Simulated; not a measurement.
# MgBH (singlet): RKS PBE0, RPA-PBE over a scan of the distance B1–H3, cc-pVDZ

How well do these functionals follow the top wave-function level for MgBH (singlet) over a scan of the distance B1–H3?

Program: an electronic-structure code, Gaussian basis. Level of theory: cc-pVDZ, all electrons in the functionals, frozen cores in the correlation of double hybrids and RPA. These are calculated values, not measurements.

The runs, in order: RKS PBE0, RPA-PBE, at 0.997 Å; 1.134 Å; 1.232 Å; 1.325 Å; 1.489 Å; 1.722 Å; 2.001 Å; 2.295 Å; 2.703 Å; 3.361 Å; 4.142 Å.

22 further runs of the same task are left out: 6 for a known fault of the program, 13 that didn't finish, 3 set aside as unsound or not needed. Runs told in other sessions of the task aren't counted.

## Step 1: What is computed

The geometry derives from a PBE0/def2-TZVP stationary point (not a proven minimum). One bond is set to the value named and the two fragments are kept rigid.

3 atoms, charge 0, spin multiplicity 1.

Atoms are counted from 1 here; the program's logs count them from 0.

Bond lengths: B1–Mg2 2.396 Å, B1–H3 1.232 Å. Angles: Mg2–B1–H3 107.0°.

No dispersion term is added.

The geometry shown and the zero of energy belong to the point 1.232 Å. The yardstick, FCI, and other wave-function levels (R restricted, U unrestricted, valence and pair active spaces) come from earlier runs.

## Step 2: RKS PBE0, 0.997 Å

The input, in.yaml:

```yaml
crystal:
  periodic: [false, false, false]
  atoms:
    - {symbol: B, position_ang: [0.000000, -0.183821, 1.593363]}
    - {symbol: Mg, position_ang: [0.000000, 0.051215, -0.790700]}
    - {symbol: H, position_ang: [0.000000, 0.736658, 1.976413]}
basis:
  gaussian: {orbitals: cc-pVDZ}
hamiltonian: {xc: {name: PBE0}}
```

On the command line:

```bash
dft run in.yaml --threads 1 --pin off --events-out ev --progress --plain --max-ram 2393MiB
```

The program printed:

```text
Functional definition: PBE0
  name "PBE0"
  cite "Adamo & Barone, J. Chem. Phys. 110, 6158 (1999) doi:10.1063/1.478522"
  cite "Perdew, Burke & Ernzerhof, Phys. Rev. Lett. 77, 3865 (1996) doi:10.1103/PhysRevLett.77.3865"
  parent pbe
  parameter a = 0.25
  parameter kappa = 0.804
  parameter beta = 0.06672455060314922
  exchange = (1 - a)*pbe_x(kappa = kappa, mu = beta*pi^2/3) + a*exact_x
  correlation = pbe_c(beta = beta)
341 factors; integrals over basis functions are off by at most 6.9e-4 eV
mean field evaluation 1: about -6122.5177 eV, gradient 2.8e1 eV
mean field evaluation 2: about -6107.9259 eV, gradient 4.9e1 eV
mean field evaluation 4: about -6127.7745 eV, gradient 3.3e0 eV
mean field evaluation 8: about -6127.8602 eV, gradient 1.8e-2 eV
mean field -6127.86018372 eV, -225.1947081389 hartree, gradient 3.1e-5 eV, S^2 0.000000; 0 other end points of the search recorded, 0 dependent functions left out
reference -6127.86020817 eV, -225.1947090375 hartree; 9, 9 occupied and 28, 28 virtual orbitals, 341 factors
Total energy: -6127.86020817 eV, -225.1947090375 hartree
```

Run time: 0.63 s. Hardware: 1 thread of Intel Xeon at 2.60GHz, shared host.

## Step 3: RKS PBE0, 1.134 Å

The input, in.yaml:

```yaml
crystal:
  periodic: [false, false, false]
  atoms:
    - {symbol: B, position_ang: [0.000000, -0.187350, 1.591895]}
    - {symbol: Mg, position_ang: [0.000000, 0.047686, -0.792168]}
    - {symbol: H, position_ang: [0.000000, 0.859614, 2.027580]}
basis:
  gaussian: {orbitals: cc-pVDZ}
hamiltonian: {xc: {name: PBE0}}
```

Launched as before.

The program printed:

```text
Functional definition: PBE0
  name "PBE0"
  cite "Adamo & Barone, J. Chem. Phys. 110, 6158 (1999) doi:10.1063/1.478522"
  cite "Perdew, Burke & Ernzerhof, Phys. Rev. Lett. 77, 3865 (1996) doi:10.1103/PhysRevLett.77.3865"
  parent pbe
  parameter a = 0.25
  parameter kappa = 0.804
  parameter beta = 0.06672455060314922
  exchange = (1 - a)*pbe_x(kappa = kappa, mu = beta*pi^2/3) + a*exact_x
  correlation = pbe_c(beta = beta)
341 factors; integrals over basis functions are off by at most 7.0e-4 eV
mean field evaluation 1: about -6124.5207 eV, gradient 2.5e1 eV
mean field evaluation 2: about -6114.3846 eV, gradient 4.2e1 eV
mean field evaluation 4: about -6128.6114 eV, gradient 2.6e0 eV
mean field evaluation 8: about -6128.6633 eV, gradient 1.2e-2 eV
mean field evaluation 16: about -6128.6633 eV, gradient 5.1e-6 eV
mean field -6128.66329944 eV, -225.2242220971 hartree, gradient 5.1e-6 eV, S^2 0.000000; 0 other end points of the search recorded, 0 dependent functions left out
reference -6128.66332419 eV, -225.2242230068 hartree; 9, 9 occupied and 28, 28 virtual orbitals, 341 factors
Total energy: -6128.66332419 eV, -225.2242230068 hartree
```

It took 0.51 s on 1 thread of Intel Xeon at 2.60GHz, shared host.

## Step 4: RKS PBE0, 1.232 Å

The input, in.yaml:

```yaml
crystal:
  periodic: [false, false, false]
  atoms:
    - {symbol: B, position_ang: [0.000000, -0.189866, 1.590848]}
    - {symbol: Mg, position_ang: [0.000000, 0.045170, -0.793215]}
    - {symbol: H, position_ang: [0.000000, 0.947259, 2.064053]}
basis:
  gaussian: {orbitals: cc-pVDZ}
hamiltonian: {xc: {name: PBE0}}
```

Launched as before.

The program printed:

```text
Functional definition: PBE0
  name "PBE0"
  cite "Adamo & Barone, J. Chem. Phys. 110, 6158 (1999) doi:10.1063/1.478522"
  cite "Perdew, Burke & Ernzerhof, Phys. Rev. Lett. 77, 3865 (1996) doi:10.1103/PhysRevLett.77.3865"
  parent pbe
  parameter a = 0.25
  parameter kappa = 0.804
  parameter beta = 0.06672455060314922
  exchange = (1 - a)*pbe_x(kappa = kappa, mu = beta*pi^2/3) + a*exact_x
  correlation = pbe_c(beta = beta)
341 factors; integrals over basis functions are off by at most 7.2e-4 eV
mean field evaluation 1: about -6125.3270 eV, gradient 2.3e1 eV
mean field evaluation 2: about -6117.2232 eV, gradient 3.8e1 eV
mean field evaluation 4: about -6128.7755 eV, gradient 2.2e0 eV
mean field evaluation 8: about -6128.8119 eV, gradient 9.3e-3 eV
mean field evaluation 16: about -6128.8119 eV, gradient 3.2e-6 eV
mean field -6128.81185715 eV, -225.2296814925 hartree, gradient 3.2e-6 eV, S^2 0.000000; 0 other end points of the search recorded, 0 dependent functions left out
reference -6128.81188206 eV, -225.2296824079 hartree; 9, 9 occupied and 28, 28 virtual orbitals, 341 factors
Total energy: -6128.81188206 eV, -225.2296824079 hartree
```

Wall time 0.54 s (1 thread of Intel Xeon at 2.60GHz, shared host).

## Step 5: RKS PBE0, 1.325 Å

The input, in.yaml:

```yaml
crystal:
  periodic: [false, false, false]
  atoms:
    - {symbol: B, position_ang: [0.000000, -0.192270, 1.589847]}
    - {symbol: Mg, position_ang: [0.000000, 0.042766, -0.794216]}
    - {symbol: H, position_ang: [0.000000, 1.031034, 2.098915]}
basis:
  gaussian: {orbitals: cc-pVDZ}
hamiltonian: {xc: {name: PBE0}}
```

The command is unchanged.

The program printed:

```text
Functional definition: PBE0
  name "PBE0"
  cite "Adamo & Barone, J. Chem. Phys. 110, 6158 (1999) doi:10.1063/1.478522"
  cite "Perdew, Burke & Ernzerhof, Phys. Rev. Lett. 77, 3865 (1996) doi:10.1103/PhysRevLett.77.3865"
  parent pbe
  parameter a = 0.25
  parameter kappa = 0.804
  parameter beta = 0.06672455060314922
  exchange = (1 - a)*pbe_x(kappa = kappa, mu = beta*pi^2/3) + a*exact_x
  correlation = pbe_c(beta = beta)
341 factors; integrals over basis functions are off by at most 8.8e-4 eV
mean field evaluation 1: about -6125.7854 eV, gradient 2.1e1 eV
mean field evaluation 2: about -6119.1575 eV, gradient 3.5e1 eV
mean field evaluation 4: about -6128.7381 eV, gradient 1.8e0 eV
mean field evaluation 8: about -6128.7630 eV, gradient 9.3e-3 eV
mean field -6128.76300469 eV, -225.2278861976 hartree, gradient 3.6e-5 eV, S^2 0.000000; 0 other end points of the search recorded, 0 dependent functions left out
reference -6128.76302965 eV, -225.2278871150 hartree; 9, 9 occupied and 28, 28 virtual orbitals, 341 factors
Total energy: -6128.76302965 eV, -225.2278871150 hartree
```

Run time: 0.51 s. Hardware: 1 thread of Intel Xeon at 2.60GHz, shared host.

From 1.232 Å: +0.049 eV.

## Step 6: RKS PBE0, 1.489 Å

The input, in.yaml:

```yaml
crystal:
  periodic: [false, false, false]
  atoms:
    - {symbol: B, position_ang: [0.000000, -0.196495, 1.588089]}
    - {symbol: Mg, position_ang: [0.000000, 0.038541, -0.795974]}
    - {symbol: H, position_ang: [0.000000, 1.178222, 2.160166]}
basis:
  gaussian: {orbitals: cc-pVDZ}
hamiltonian: {xc: {name: PBE0}}
```

Same command.

The program printed:

```text
Functional definition: PBE0
  name "PBE0"
  cite "Adamo & Barone, J. Chem. Phys. 110, 6158 (1999) doi:10.1063/1.478522"
  cite "Perdew, Burke & Ernzerhof, Phys. Rev. Lett. 77, 3865 (1996) doi:10.1103/PhysRevLett.77.3865"
  parent pbe
  parameter a = 0.25
  parameter kappa = 0.804
  parameter beta = 0.06672455060314922
  exchange = (1 - a)*pbe_x(kappa = kappa, mu = beta*pi^2/3) + a*exact_x
  correlation = pbe_c(beta = beta)
342 factors; integrals over basis functions are off by at most 1.4e-3 eV
mean field evaluation 1: about -6126.1186 eV, gradient 1.8e1 eV
mean field evaluation 2: about -6121.3342 eV, gradient 3.0e1 eV
mean field evaluation 4: about -6128.4166 eV, gradient 1.4e0 eV
mean field evaluation 8: about -6128.4309 eV, gradient 1.4e-2 eV
mean field -6128.43089023 eV, -225.2156812163 hartree, gradient 3.1e-5 eV, S^2 0.000000; 0 other end points of the search recorded, 0 dependent functions left out
reference -6128.43091520 eV, -225.2156821340 hartree; 9, 9 occupied and 28, 28 virtual orbitals, 342 factors
Total energy: -6128.43091520 eV, -225.2156821340 hartree
```

Wall time 0.57 s (1 thread of Intel Xeon at 2.60GHz, shared host).

From 1.232 Å: +0.381 eV.

## Step 7: RKS PBE0, 1.722 Å

The input, in.yaml:

```yaml
crystal:
  periodic: [false, false, false]
  atoms:
    - {symbol: B, position_ang: [0.000000, -0.202498, 1.585591]}
    - {symbol: Mg, position_ang: [0.000000, 0.032538, -0.798472]}
    - {symbol: H, position_ang: [0.000000, 1.387337, 2.247188]}
basis:
  gaussian: {orbitals: cc-pVDZ}
hamiltonian: {xc: {name: PBE0}}
```

The command is unchanged.

The program printed:

```text
Functional definition: PBE0
  name "PBE0"
  cite "Adamo & Barone, J. Chem. Phys. 110, 6158 (1999) doi:10.1063/1.478522"
  cite "Perdew, Burke & Ernzerhof, Phys. Rev. Lett. 77, 3865 (1996) doi:10.1103/PhysRevLett.77.3865"
  parent pbe
  parameter a = 0.25
  parameter kappa = 0.804
  parameter beta = 0.06672455060314922
  exchange = (1 - a)*pbe_x(kappa = kappa, mu = beta*pi^2/3) + a*exact_x
  correlation = pbe_c(beta = beta)
341 factors; integrals over basis functions are off by at most 1.5e-3 eV
mean field evaluation 1: about -6126.0196 eV, gradient 1.5e1 eV
mean field evaluation 2: about -6122.8006 eV, gradient 2.5e1 eV
mean field evaluation 4: about -6127.7309 eV, gradient 1.8e0 eV
mean field evaluation 8: about -6127.7499 eV, gradient 2.0e-2 eV
mean field -6127.74988873 eV, -225.1906548728 hartree, gradient 3.3e-5 eV, S^2 0.000000; 0 other end points of the search recorded, 0 dependent functions left out
reference -6127.74991408 eV, -225.1906558046 hartree; 9, 9 occupied and 28, 28 virtual orbitals, 341 factors
Total energy: -6127.74991408 eV, -225.1906558046 hartree
```

Wall time 0.54 s (1 thread of Intel Xeon at 2.60GHz, shared host).

From 1.232 Å: +1.062 eV.

## Step 8: RKS PBE0, 2.001 Å

The input, in.yaml:

```yaml
crystal:
  periodic: [false, false, false]
  atoms:
    - {symbol: B, position_ang: [0.000000, -0.209685, 1.582600]}
    - {symbol: Mg, position_ang: [0.000000, 0.025351, -0.801463]}
    - {symbol: H, position_ang: [0.000000, 1.637736, 2.351389]}
basis:
  gaussian: {orbitals: cc-pVDZ}
hamiltonian: {xc: {name: PBE0}}
```

The command is unchanged.

The program printed:

```text
Functional definition: PBE0
  name "PBE0"
  cite "Adamo & Barone, J. Chem. Phys. 110, 6158 (1999) doi:10.1063/1.478522"
  cite "Perdew, Burke & Ernzerhof, Phys. Rev. Lett. 77, 3865 (1996) doi:10.1103/PhysRevLett.77.3865"
  parent pbe
  parameter a = 0.25
  parameter kappa = 0.804
  parameter beta = 0.06672455060314922
  exchange = (1 - a)*pbe_x(kappa = kappa, mu = beta*pi^2/3) + a*exact_x
  correlation = pbe_c(beta = beta)
342 factors; integrals over basis functions are off by at most 1.3e-3 eV
mean field evaluation 1: about -6125.4548 eV, gradient 1.3e1 eV
mean field evaluation 2: about -6123.0882 eV, gradient 2.2e1 eV
mean field evaluation 4: about -6126.8553 eV, gradient 3.2e0 eV
mean field evaluation 8: about -6126.9150 eV, gradient 2.6e-2 eV
mean field -6126.91499178 eV, -225.1599729759 hartree, gradient 4.8e-5 eV, S^2 0.000000; 0 other end points of the search recorded, 0 dependent functions left out
reference -6126.91501747 eV, -225.1599739199 hartree; 9, 9 occupied and 28, 28 virtual orbitals, 342 factors
Total energy: -6126.91501747 eV, -225.1599739199 hartree
```

Wall time 0.57 s (1 thread of Intel Xeon at 2.60GHz, shared host).

From 1.232 Å: +1.897 eV.

## Step 9: RKS PBE0, 2.295 Å

The input, in.yaml:

```yaml
crystal:
  periodic: [false, false, false]
  atoms:
    - {symbol: B, position_ang: [0.000000, -0.217258, 1.579449]}
    - {symbol: Mg, position_ang: [0.000000, 0.017778, -0.804614]}
    - {symbol: H, position_ang: [0.000000, 1.901598, 2.461193]}
basis:
  gaussian: {orbitals: cc-pVDZ}
hamiltonian: {xc: {name: PBE0}}
```

Launched as before.

The program printed:

```text
Functional definition: PBE0
  name "PBE0"
  cite "Adamo & Barone, J. Chem. Phys. 110, 6158 (1999) doi:10.1063/1.478522"
  cite "Perdew, Burke & Ernzerhof, Phys. Rev. Lett. 77, 3865 (1996) doi:10.1103/PhysRevLett.77.3865"
  parent pbe
  parameter a = 0.25
  parameter kappa = 0.804
  parameter beta = 0.06672455060314922
  exchange = (1 - a)*pbe_x(kappa = kappa, mu = beta*pi^2/3) + a*exact_x
  correlation = pbe_c(beta = beta)
339 factors; integrals over basis functions are off by at most 1.6e-3 eV
mean field evaluation 1: about -6124.5407 eV, gradient 1.3e1 eV
mean field evaluation 2: about -6121.1349 eV, gradient 2.4e1 eV
mean field evaluation 4: about -6126.0007 eV, gradient 4.7e0 eV
mean field evaluation 8: about -6126.1445 eV, gradient 3.8e-2 eV
mean field evaluation 16: about -6126.1445 eV, gradient 2.4e-5 eV
mean field -6126.14453773 eV, -225.1316593117 hartree, gradient 2.4e-5 eV, S^2 0.000000; 0 other end points of the search recorded, 0 dependent functions left out
reference -6126.14456384 eV, -225.1316602711 hartree; 9, 9 occupied and 28, 28 virtual orbitals, 339 factors
Total energy: -6126.14456384 eV, -225.1316602711 hartree
```

Run time: 0.54 s. Hardware: 1 thread of Intel Xeon at 2.60GHz, shared host.

From 1.232 Å: +2.667 eV.

## Step 10: RKS PBE0, 2.703 Å

The input, in.yaml:

```yaml
crystal:
  periodic: [false, false, false]
  atoms:
    - {symbol: B, position_ang: [0.000000, -0.227769, 1.575075]}
    - {symbol: Mg, position_ang: [0.000000, 0.007267, -0.808988]}
    - {symbol: H, position_ang: [0.000000, 2.267773, 2.613574]}
basis:
  gaussian: {orbitals: cc-pVDZ}
hamiltonian: {xc: {name: PBE0}}
```

Same command.

The program printed:

```text
Functional definition: PBE0
  name "PBE0"
  cite "Adamo & Barone, J. Chem. Phys. 110, 6158 (1999) doi:10.1063/1.478522"
  cite "Perdew, Burke & Ernzerhof, Phys. Rev. Lett. 77, 3865 (1996) doi:10.1103/PhysRevLett.77.3865"
  parent pbe
  parameter a = 0.25
  parameter kappa = 0.804
  parameter beta = 0.06672455060314922
  exchange = (1 - a)*pbe_x(kappa = kappa, mu = beta*pi^2/3) + a*exact_x
  correlation = pbe_c(beta = beta)
339 factors; integrals over basis functions are off by at most 7.8e-4 eV
mean field evaluation 1: about -6122.9993 eV, gradient 1.5e1 eV
mean field evaluation 2: about -6112.1173 eV, gradient 2.0e1 eV
mean field evaluation 4: about -6124.8611 eV, gradient 6.1e0 eV
mean field evaluation 8: about -6125.2980 eV, gradient 3.0e-1 eV
mean field evaluation 16: about -6125.2991 eV, gradient 1.5e-5 eV
mean field -6125.29905645 eV, -225.1005884477 hartree, gradient 1.5e-5 eV, S^2 0.000000; 0 other end points of the search recorded, 0 dependent functions left out
reference -6125.29908324 eV, -225.1005894322 hartree; 9, 9 occupied and 28, 28 virtual orbitals, 339 factors
Total energy: -6125.29908324 eV, -225.1005894322 hartree
```

It took 0.57 s on 1 thread of Intel Xeon at 2.60GHz, shared host.

From 1.232 Å: +3.513 eV.

## Step 11: RKS PBE0, 3.361 Å

The input, in.yaml:

```yaml
crystal:
  periodic: [false, false, false]
  atoms:
    - {symbol: B, position_ang: [0.000000, -0.244719, 1.568021]}
    - {symbol: Mg, position_ang: [0.000000, -0.009683, -0.816042]}
    - {symbol: H, position_ang: [0.000000, 2.858320, 2.859325]}
basis:
  gaussian: {orbitals: cc-pVDZ}
hamiltonian: {xc: {name: PBE0}}
```

Launched as before.

The program printed:

```text
Functional definition: PBE0
  name "PBE0"
  cite "Adamo & Barone, J. Chem. Phys. 110, 6158 (1999) doi:10.1063/1.478522"
  cite "Perdew, Burke & Ernzerhof, Phys. Rev. Lett. 77, 3865 (1996) doi:10.1103/PhysRevLett.77.3865"
  parent pbe
  parameter a = 0.25
  parameter kappa = 0.804
  parameter beta = 0.06672455060314922
  exchange = (1 - a)*pbe_x(kappa = kappa, mu = beta*pi^2/3) + a*exact_x
  correlation = pbe_c(beta = beta)
340 factors; integrals over basis functions are off by at most 7.8e-4 eV
mean field evaluation 1: about -6120.9492 eV, gradient 1.6e1 eV
mean field evaluation 2: about -6111.8570 eV, gradient 1.8e1 eV
mean field evaluation 4: about -6123.0621 eV, gradient 9.6e0 eV
mean field evaluation 8: about -6124.3892 eV, gradient 2.1e-1 eV
mean field evaluation 16: about -6124.3902 eV, gradient 1.2e-4 eV
mean field -6124.39024290 eV, -225.0671901659 hartree, gradient 1.2e-5 eV, S^2 0.000000; 3 other end points of the search recorded, 0 dependent functions left out
reference -6124.39027068 eV, -225.0671911865 hartree; 9, 9 occupied and 28, 28 virtual orbitals, 340 factors
Total energy: -6124.39027068 eV, -225.0671911865 hartree
```

Wall time 0.72 s (1 thread of Intel Xeon at 2.60GHz, shared host).

From 1.232 Å: +4.422 eV.

## Step 12: RKS PBE0, 4.142 Å

The input, in.yaml:

```yaml
crystal:
  periodic: [false, false, false]
  atoms:
    - {symbol: B, position_ang: [0.000000, -0.264839, 1.559649]}
    - {symbol: Mg, position_ang: [0.000000, -0.029803, -0.824414]}
    - {symbol: H, position_ang: [0.000000, 3.559259, 3.151014]}
basis:
  gaussian: {orbitals: cc-pVDZ}
hamiltonian: {xc: {name: PBE0}}
```

The command is unchanged.

The program printed, cut to the lines that bear on the results:

```text
Functional definition: PBE0
  name "PBE0"
  cite "Adamo & Barone, J. Chem. Phys. 110, 6158 (1999) doi:10.1063/1.478522"
  cite "Perdew, Burke & Ernzerhof, Phys. Rev. Lett. 77, 3865 (1996) doi:10.1103/PhysRevLett.77.3865"
  parent pbe
[...]
340 factors; integrals over basis functions are off by at most 7.8e-4 eV
[...]
mean field -6123.78663420 eV, -225.0450079553 hartree, gradient 1.1e-5 eV, S^2 0.000000; 6 other end points of the search recorded, 0 dependent functions left out
reference -6123.78666272 eV, -225.0450090032 hartree; 9, 9 occupied and 28, 28 virtual orbitals, 340 factors
Total energy: -6123.78666272 eV, -225.0450090032 hartree
```

Run time: 1.3 s. Hardware: 1 thread of Intel Xeon at 2.60GHz, shared host.

From 1.232 Å: +5.025 eV.

## Step 13: RPA-PBE, 0.997 Å

The input, in.yaml:

```yaml
crystal:
  periodic: [false, false, false]
  atoms:
    - {symbol: B, position_ang: [0.000000, -0.183821, 1.593363]}
    - {symbol: Mg, position_ang: [0.000000, 0.051215, -0.790700]}
    - {symbol: H, position_ang: [0.000000, 0.736658, 1.976413]}
basis:
  gaussian: {orbitals: cc-pVDZ}
magnetization: {spin_polarized: true, initial_magnetization: 0}
hamiltonian: {xc: {name: PBE}}
correlation: {method: rpa, electrons: outside_noble_gas}
```

Launched as before.

The program printed, cut to the lines that bear on the results:

```text
Functional definition: PBE
  name "PBE"
  cite "Perdew, Burke & Ernzerhof, Phys. Rev. Lett. 77, 3865 (1996) doi:10.1103/PhysRevLett.77.3865"
  parent pbe
[...]
341 factors; integrals over basis functions are off by at most 6.9e-4 eV
[...]
mean field -6127.30454072 eV, -225.1742886354 hartree, gradient 9.6e-9 eV, S^2 0.414061; 22 other end points of the search recorded, 0 dependent functions left out
6 core orbitals not correlated: weight in the atoms' cores, before any rotation towards them, 1.000 or more for the frozen orbitals, at most 0.000 for the correlated occupied ones
reference -6114.13854705 eV, -224.6904472922 hartree; 3, 3 occupied and 28, 28 virtual orbitals, 341 factors
Total energy: -6120.04698011 eV, -224.9075782021 hartree
```

Run time: 16 s. Hardware: 1 thread of Intel Xeon at 2.60GHz, shared host.

From the report: ⟨S²⟩ of the determinant 0.414 (pure singlet: 0.00).

## Step 14: RPA-PBE, 1.134 Å

The input, in.yaml:

```yaml
crystal:
  periodic: [false, false, false]
  atoms:
    - {symbol: B, position_ang: [0.000000, -0.187350, 1.591895]}
    - {symbol: Mg, position_ang: [0.000000, 0.047686, -0.792168]}
    - {symbol: H, position_ang: [0.000000, 0.859614, 2.027580]}
basis:
  gaussian: {orbitals: cc-pVDZ}
magnetization: {spin_polarized: true, initial_magnetization: 0}
hamiltonian: {xc: {name: PBE}}
correlation: {method: rpa, electrons: outside_noble_gas}
```

The command is unchanged.

The program printed, cut to the lines that bear on the results:

```text
Functional definition: PBE
  name "PBE"
  cite "Perdew, Burke & Ernzerhof, Phys. Rev. Lett. 77, 3865 (1996) doi:10.1103/PhysRevLett.77.3865"
  parent pbe
[...]
341 factors; integrals over basis functions are off by at most 7.0e-4 eV
[...]
mean field -6128.10655410 eV, -225.2037620832 hartree, gradient 8.1e-10 eV, S^2 0.354809; 15 other end points of the search recorded, 0 dependent functions left out
6 core orbitals not correlated: weight in the atoms' cores, before any rotation towards them, 1.000 or more for the frozen orbitals, at most 0.000 for the correlated occupied ones
reference -6114.87143887 eV, -224.7173805696 hartree; 3, 3 occupied and 28, 28 virtual orbitals, 341 factors
Total energy: -6120.88301546 eV, -224.9383019345 hartree
```

Run time: 15 s. Hardware: 1 thread of Intel Xeon at 2.60GHz, shared host.

From the report: ⟨S²⟩ of the determinant 0.355 (pure singlet: 0.00).

(Continued in part 2 of 2.)
